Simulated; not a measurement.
Species: C4H6, charge 0, singlet. C4H6 (SMILES C=C1CC1).
B3LYP-D3(BJ)/def2-TZVP minimum from the program:
```xyz
10

C     -0.0001    -0.0010     0.3152
C     -0.0109    -0.7656    -0.9306
C      0.0114     0.7712    -0.9260
C     -0.0005    -0.0049     1.6307
H     -0.9288    -1.2554    -1.2350
H      0.8927    -1.2818    -1.2345
H      0.9296     1.2628    -1.2268
H     -0.8919     1.2893    -1.2273
H     -0.0141    -0.9321     2.1913
H      0.0127     0.9188     2.1969
```

Total energies in hartree. UHF or UKS for unpaired electrons; spin-orbit terms are left out. Correlated methods leave the cores frozen. No relativity. Where a partner has so few electrons that a lower coupled-cluster level is exact, that level stands in.

```tsv
species	HF/cc-pVTZ	CCSD(T)/cc-pVTZ	HF/cc-pVQZ	CCSD(T)/cc-pVQZ	CCSD(T)/cc-pVDZ	CCSDT(Q)/cc-pVDZ
1: C4H6 (SMILES C1(CC1)=C)	-154.94257	-155.66408	-154.95237	-155.70902	-155.50357	-155.50574
2: C (triplet)	-37.69157	-37.78076	-37.69331	-37.78654	-37.76038	-37.76071
3: H (doublet)	-0.49981	-0.49981	-0.49995	-0.49995	-0.49928	-0.49928
```

Problem. Work out the enthalpy of formation at 298 K (by atomisation, with harmonic B3LYP-D3(BJ) thermal terms and the atoms' measured values of the G2/97 table; no spin-orbit terms) in kcal/mol: take Hartree-Fock from cc-pVQZ, extrapolate the CCSD(T) correlation energy as X^-3 (X = 3, 4), and add CCSDT(Q) - CCSD(T) in cc-pVDZ. The further terms named in the bracket sum to +1.65611 hartree. 1 hartree = 627.51 kcal/mol.

Solution. 
Species 1: correlation (64·(-0.75665) - 27·(-0.72151))/37 = -0.78229; step -0.00217; E1 = -154.95237 + (-0.78229) + (-0.00217) = -155.73683
Species 2: correlation (64·(-0.09323) - 27·(-0.08919))/37 = -0.09618; step -0.00033; E2 = -37.69331 + (-0.09618) + (-0.00033) = -37.78982
Species 3: correlation (64·(0.00000) - 27·(0.00000))/37 = 0.00000; step +0.00000; E3 = -0.49995 + (0.00000) + (+0.00000) = -0.49995
+1·E1 -4·E2 -6·E3 +1.65611 = 0.07826 hartree = 49.1 kcal/mol. Measured: 47.9 kcal/mol, 200.4 kJ/mol (G2/97 table in ASE (Curtiss et al.)); atomic spin-orbit terms, which the calculations lack, would raise the computed values. The composite differs from it by +1.2 kcal/mol; core, relativistic and spin-orbit terms are not in it.
